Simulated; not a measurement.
# C4H5F: one molecule under many settings, part 2 of 2

Gaussian basis; the settings change from run to run. Earlier steps stand in the parts before.

### 9 PBE0/aug-cc-pVDZ

Set apart from the defaults: unrestricted orbitals, atoms shaken by 0.15 Å, a grid of angular degree 47, D3(BJ) dispersion, relativity set to none.

File in.yaml:

```yaml
crystal:
  periodic: [false, false, false]
  atoms:
    - {symbol: C, position_ang: [-0.906932, -0.780467, -0.367973]}
    - {symbol: C, position_ang: [0.049645, -0.158298, 0.581110]}
    - {symbol: C, position_ang: [1.428483, 0.638841, -0.224272]}
    - {symbol: C, position_ang: [0.576301, 1.566719, 0.218846]}
    - {symbol: F, position_ang: [0.275751, 2.405773, -0.451141]}
    - {symbol: H, position_ang: [-2.092446, -0.733200, -0.199739]}
    - {symbol: H, position_ang: [-0.640737, -0.547613, -1.379180]}
    - {symbol: H, position_ang: [-0.786458, -1.823895, 0.193500]}
    - {symbol: H, position_ang: [-0.042818, -0.035539, 1.611470]}
    - {symbol: H, position_ang: [2.458797, -0.221249, -0.177249]}
basis:
  gaussian: {orbitals: aug-cc-pVDZ, final_grid: {core_spheres: 20, valence_spheres: 16, degree: 47}}
magnetization: {spin_polarized: true, initial_magnetization: 0}
hamiltonian: {xc: {name: PBE0}, dispersion: d3bj, pseudopotentials: {relativity: none}}
output: {forces: true}
```

Run with:

```
> dft run in.yaml --threads 2 --pin off --events-out ev --progress --plain --max-ram 4352MiB
```

Log:

```text
Functional definition: PBE0
  name "PBE0"
  cite "Adamo & Barone, J. Chem. Phys. 110, 6158 (1999) doi:10.1063/1.478522"
  cite "Perdew, Burke & Ernzerhof, Phys. Rev. Lett. 77, 3865 (1996) doi:10.1103/PhysRevLett.77.3865"
  parent pbe
  parameter a = 0.25
  parameter kappa = 0.804
  parameter beta = 0.06672455060314922
  exchange = (1 - a)*pbe_x(kappa = kappa, mu = beta*pi^2/3) + a*exact_x
  correlation = pbe_c(beta = beta)
1424 factors; their error is unknown
mean field evaluation 1: about -6921.2722 eV, gradient 4.2e1 eV
mean field evaluation 2: about -6910.3255 eV, gradient 6.0e1 eV
mean field evaluation 4: about -6930.3085 eV, gradient 5.8e0 eV
mean field evaluation 8: about -6930.4752 eV, gradient 1.9e-1 eV
mean field evaluation 16: about -6930.4829 eV, gradient 4.2e-4 eV
mean field -6930.48288304 eV, -254.6905483017 hartree, gradient 4.7e-5 eV, S^2 0.000000; 2 other end points of the search recorded, 0 dependent functions left out
the calculation of the forces begins
reference -6930.48294636 eV, -254.6905506285 hartree; 19, 19 occupied and 141, 141 virtual orbitals, 1424 factors
Total energy: -6930.63018215 eV, -254.6959614440 hartree
Atom 0 at    -0.906932    -0.780467    -0.367973 Å, force    -2.047839    -2.463972     4.052149 eV/Å
Atom 1 at     0.049645    -0.158298     0.581110 Å, force     1.836144     5.873870    -3.594594 eV/Å
Atom 2 at     1.428483     0.638841    -0.224272 Å, force     2.833068    -7.015643     3.379527 eV/Å
Atom 3 at     0.576301     1.566719     0.218846 Å, force     4.501927   -15.714330     7.475043 eV/Å
Atom 4 at     0.275751     2.405773    -0.451141 Å, force    -6.148394    15.586465    -8.991832 eV/Å
Atom 5 at    -2.092446    -0.733200    -0.199739 Å, force     2.358440     0.849230    -0.274443 eV/Å
Atom 6 at    -0.640737    -0.547613    -1.379180 Å, force     0.251086    -0.748931    -0.870363 eV/Å
Atom 7 at    -0.786458    -1.823895     0.193500 Å, force    -0.151366     0.653504    -2.524621 eV/Å
Atom 8 at    -0.042818    -0.035539     1.611470 Å, force    -0.188567    -0.500078     1.946108 eV/Å
Atom 9 at     2.458797    -0.221249    -0.177249 Å, force    -3.244498     3.479885    -0.596975 eV/Å
Dipole moment:    -0.083513    -0.126397     0.032004 e Å
```

Run time: 15 s. Hardware: 2 threads of Arm Neoverse V1, shared host; peak memory 0.53 GiB.

Largest force 19.016 eV/Å, dipole 0.74 D, ⟨S²⟩ 0.000.

### 10 RPBE/def2-SVPD

Set apart from the defaults: D4 dispersion.

File in.yaml:

```yaml
crystal:
  periodic: [false, false, false]
  atoms:
    - {symbol: C, position_ang: [-0.900193, -0.877067, -0.291410]}
    - {symbol: C, position_ang: [-0.013838, 0.033418, 0.521907]}
    - {symbol: C, position_ang: [1.423597, 0.380248, 0.060652]}
    - {symbol: C, position_ang: [0.522661, 1.288409, -0.000512]}
    - {symbol: F, position_ang: [0.206462, 2.518514, -0.320473]}
    - {symbol: H, position_ang: [-1.957217, -0.653700, -0.120108]}
    - {symbol: H, position_ang: [-0.697244, -0.765536, -1.359221]}
    - {symbol: H, position_ang: [-0.738133, -1.923943, -0.019877]}
    - {symbol: H, position_ang: [-0.181685, -0.046384, 1.600471]}
    - {symbol: H, position_ang: [2.418689, -0.005157, -0.068629]}
basis:
  gaussian: {orbitals: def2-SVPD}
hamiltonian: {xc: {name: RPBE}, dispersion: d4}
```

Same command.

Log:

```text
Functional definition: RPBE
  name "RPBE"
  cite "Hammer, Hansen & Nørskov, Phys. Rev. B 59, 7413 (1999) doi:10.1103/PhysRevB.59.7413"
  cite "Perdew, Burke & Ernzerhof, Phys. Rev. Lett. 77, 3865 (1996) doi:10.1103/PhysRevLett.77.3865"
  parameter kappa = 0.804
  parameter beta = 0.06672455060314922
  exchange = rpbe_x(kappa = kappa, mu = beta*pi^2/3)
  correlation = pbe_c(beta = beta)
1181 factors; their error is unknown
mean field evaluation 1: about -6929.7420 eV, gradient 6.0e1 eV
mean field evaluation 2: about -6914.4251 eV, gradient 9.5e1 eV
mean field evaluation 4: about -6938.7883 eV, gradient 9.8e0 eV
mean field evaluation 8: about -6938.9960 eV, gradient 3.2e-1 eV
mean field evaluation 16: about -6938.9233 eV, gradient 2.0e-4 eV
mean field -6938.92334835 eV, -255.0007296807 hartree, gradient 2.7e-5 eV, S^2 0.000000; 0 other end points of the search recorded, 0 dependent functions left out
reference -6938.92339590 eV, -255.0007314280 hartree; 19, 19 occupied and 124, 124 virtual orbitals, 1181 factors
Total energy: -6939.59107083 eV, -255.0252680293 hartree
```

Wall time 2 s (2 threads of Arm Neoverse V1, shared host).

### 11 The runs in one table

| level | charge | multiplicity | geometry | functions | energy (eV) | time |
| --- | --- | --- | --- | --- | --- | --- |
| PBE0/aug-cc-pVDZ | -1 | 2 | shaken, point charge | 160 | -6935.403 | 22 s |
| B97M-V/def2-mTZVP | 0 | 1 | relaxed | 110 | -6944.803 | 7.5 s |
| SVWN5/aug-pcseg-2 | 1 | 2 | relaxed | 345 | -6880.161 | 11 s |
| revPBE/aug-cc-pVDZ | 0 | 1 | relaxed | 160 | -6942.742 | 3.5 s |
| BHLYP/def2-TZVP | 0 | 3 | relaxed | 185 | -6937.919 | 6 s |
| PBE0-DH/cc-pVTZ | 1 | 2 | relaxed | 220 | -6928.666 | 34 s |
| PBE0-DH/cc-pVTZ | 0 | 1 | relaxed | 220 | -6938.296 | 64 s |
| PBE0/aug-cc-pVDZ | 0 | 1 | shaken | 160 | -6930.630 | 15 s |
| RPBE/def2-SVPD | 0 | 1 | relaxed | 143 | -6939.591 | 2 s |

### 12 Results

This closing draws on all 2 parts.

| quantity | value |
| --- | --- |
| runs | 9 |
| quickest | RPBE/def2-SVPD, 2 s |
| slowest | PBE0-DH/cc-pVTZ, 64 s |
| spread of total energies, same state and geometry | 6.5 eV |
| dipole, same state and geometry | 1.10 to 1.19 D |

What this shows: Run time spans a factor of 32, from RPBE/def2-SVPD to PBE0-DH/cc-pVTZ. The jobs differ in tasks and options as well as level. Total energies at one charge and spin differ by 7 eV between levels, so only differences within one level mean anything. At the PBE0-D4/def2-TZVP geometry and in the same state, runs without warnings or point charges leave forces up to 1.54 eV/Å (revPBE/aug-cc-pVDZ), against 19.0 eV/Å where the atoms were moved. At that geometry and state the dipole changes by 8 % between the lowest and highest value.
